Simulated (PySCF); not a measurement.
# AlH (SMILES [AlH]): wB97X/def2-TZVPPD

What is the vertical ionisation energy of AlH at wB97X/def2-TZVPPD? 

Program for the calculation: PySCF 2.14.0.

5 further runs of the same task are left out: 1 that didn't finish, 4 set aside as unsound or not needed. Runs told in other sessions of the task aren't counted.

## Step 1: The structure to begin with

AlH has 2 atoms, charge 0, and is taken as a singlet. As SMILES, `[AlH]`. Geometry: a GFN2-xTB relaxation, a rough one for these elements and not checked as a minimum.

Bond lengths: Al1–H2 1.613 Å.

## Step 2: A single-point energy at wB97X/def2-TZVPPD

calc.py reads:

```python
# AlH
from pyscf import gto, dft

mol = gto.Mole()
mol.atom = '''
Al       0.000000       0.000000       0.000000
H        0.000000       0.000000       1.613470
'''
mol.basis = 'def2-tzvppd'
mol.verbose = 4
mol.max_memory = 1860
mol.spin = 0
mol.build()

mf = dft.RKS(mol, xc='wb97x')
mf.grids.level = 5
mf.conv_tol = 1e-10
mf.kernel()
if not mf.converged:
    mf = mf.newton().run(mf.mo_coeff, mf.mo_occ)

energy = mf.e_tot
print('E(%s) = %.9f' % ('WB97X', energy))
```

Launch:

```bash
$ OMP_NUM_THREADS=1 python calc.py
```

Standard output:

```text
PySCF version 2.14.0

[INPUT] num. atoms = 2
[INPUT] num. electrons = 14
[INPUT] charge = 0
[INPUT] spin (= nelec alpha-beta = 2S) = 0
[INPUT] symmetry False subgroup None
[INPUT] Mole.unit = angstrom
[INPUT] Symbol           X                Y                Z      unit          X                Y                Z       unit  Magmom
[INPUT]  1 Al     0.000000000000   0.000000000000   0.000000000000 AA    0.000000000000   0.000000000000   0.000000000000 Bohr   0.0
[INPUT]  2 H      0.000000000000   0.000000000000   1.613470000000 AA    0.000000000000   0.000000000000   3.049016410202 Bohr   0.0

nuclear repulsion = 4.26367006635388
number of shells = 23
number of NR pGTOs = 88
number of NR cGTOs = 65
basis = def2-tzvppd
ecp = {}

******** <class 'pyscf.dft.rks.RKS'> ********
method = RKS
initial guess = minao
damping factor = 0
level_shift factor = 0
DIIS = <class 'pyscf.scf.diis.CDIIS'>
diis_start_cycle = 1
diis_space = 8
diis_damp = 0
SCF conv_tol = 1e-10
SCF conv_tol_grad = None
SCF max_cycles = 50
direct_scf = True
direct_scf_tol = 1e-13
XC library pyscf.dft.libxc version 7.0.0
    S. Lehtola, C. Steigemann, M. J.T. Oliveira, and M. A.L. Marques.,  SoftwareX 7, 1–5 (2018)
XC functionals = wb97x
radial grids:
    Treutler-Ahlrichs [JCP 102, 346 (1995); DOI:10.1063/1.469408] (M4) radial grids

becke partition: Becke, JCP 88, 2547 (1988); DOI:10.1063/1.454033
pruning grids: <function nwchem_prune>
grids dens level: 5
symmetrized grids: False
atomic radii adjust function: <function treutler_atomic_radii_adjust>
small_rho_cutoff = 0
Set gradient conv threshold to 1e-05
Initial guess from minao.
tot grids = 66592
init E= -242.770565123911
  HOMO = -0.195994390682541  LUMO = -0.0268630900175122  gap/eV = 4.60230
cycle= 1 E= -242.958304907892  delta_E= -0.188  |g|= 0.156  |ddm|= 0.846
  HOMO = -0.290134717799775  LUMO = -0.00226067932570704  gap/eV = 7.83345
cycle= 2 E= -242.968162252889  delta_E= -0.00986  |g|= 0.0532  |ddm|= 0.233
  HOMO = -0.291513063777817  LUMO = 0.00380898668469777  gap/eV = 8.03612
cycle= 3 E= -242.968583900403  delta_E= -0.000422  |g|= 0.0132  |ddm|= 0.06
  HOMO = -0.291958198581977  LUMO = 0.00472403956173164  gap/eV = 8.07313
cycle= 4 E= -242.968640039326  delta_E= -5.61e-05  |g|= 0.00266  |ddm|= 0.0266
  HOMO = -0.291938537076321  LUMO = 0.00466310796450135  gap/eV = 8.07094
cycle= 5 E= -242.968647135028  delta_E= -7.1e-06  |g|= 0.000552  |ddm|= 0.0133
  HOMO = -0.291963826134182  LUMO = 0.00458867341757656  gap/eV = 8.06960
cycle= 6 E= -242.968647518553  delta_E= -3.84e-07  |g|= 0.000142  |ddm|= 0.00349
  HOMO = -0.291968610256673  LUMO = 0.00457423635938953  gap/eV = 8.06934
cycle= 7 E= -242.968647547348  delta_E= -2.88e-08  |g|= 3.8e-05  |ddm|= 0.00101
  HOMO = -0.291968184333619  LUMO = 0.00457167981314802  gap/eV = 8.06926
cycle= 8 E= -242.968647549944  delta_E= -2.6e-09  |g|= 3.13e-06  |ddm|= 0.000416
  HOMO = -0.291968425724985  LUMO = 0.00457105501053261  gap/eV = 8.06925
cycle= 9 E= -242.968647549956  delta_E= -1.21e-11  |g|= 5.45e-07  |ddm|= 3.42e-05
  HOMO = -0.291968520130524  LUMO = 0.00457094742262014  gap/eV = 8.06925
Extra cycle  E= -242.968647549956  delta_E= 1.42e-13  |g|= 1.91e-07  |ddm|= 4.42e-06
converged SCF energy = -242.968647549956
E(WB97X) = -242.968647550
```

It took 3.3 s on 1 thread of Arm Neoverse V2, shared host; peak memory 0.29 GiB.

## Step 3: The doublet cation, same level

calc.py reads:

```python
from pyscf import gto, dft

system = gto.Mole()
system.atom = '''
Al     0.000000     0.000000     0.000000
H      0.000000     0.000000     3.049016
'''
system.spin = 1
system.unit = 'bohr'
system.charge = 1
system.basis = 'def2-tzvppd'
system.verbose = 3
system.max_memory = 1860
system.build()

calc0 = dft.UKS(system, xc='wb97x')
calc0.conv_tol = 1e-10
calc0.grids.level = 5
calc0.kernel()
if not calc0.converged:
    calc0 = calc0.newton().run(calc0.mo_coeff, calc0.mo_occ)

energy = calc0.e_tot
print('Final energy', energy)
```

Launch:

```bash
$ OMP_NUM_THREADS=1 python calc.py
```

Standard output:

```text
WARN: HOMO -0.195994384413641 >= LUMO -0.195994384413639

converged SCF energy = -242.666226921477  <S^2> = 0.75776476  2S+1 = 2.0077497
Final energy -242.66622692147698
```

It took 5.4 s on 1 thread of Arm Neoverse V2, shared host; peak memory 0.31 GiB.

## Step 4: What came out

At wB97X/def2-TZVPPD:

```
                                          quantity          value
                         singlet AlH: total energy  -242.96865 Eh
                        singlet AlH: dipole moment         0.14 D
                          singlet AlH: HOMO energy       -7.94 eV
                          singlet AlH: LUMO energy        0.12 eV
                        singlet AlH: HOMO–LUMO gap        8.07 eV
                      doublet cation: total energy  -242.66623 Eh
doublet cation: HOMO energy (highest over α and β)      -16.25 eV
 doublet cation: LUMO energy (lowest over α and β)       -8.99 eV
                              doublet cation: ⟨S²⟩          0.758
vertical ionisation energy (to the doublet cation)       8.229 eV
```

**Reading.** The vertical ionisation energy comes to 8.23 eV (190 kcal/mol). The negative HOMO energy of the first species, 7.94 eV, lies 0.28 eV below that difference.
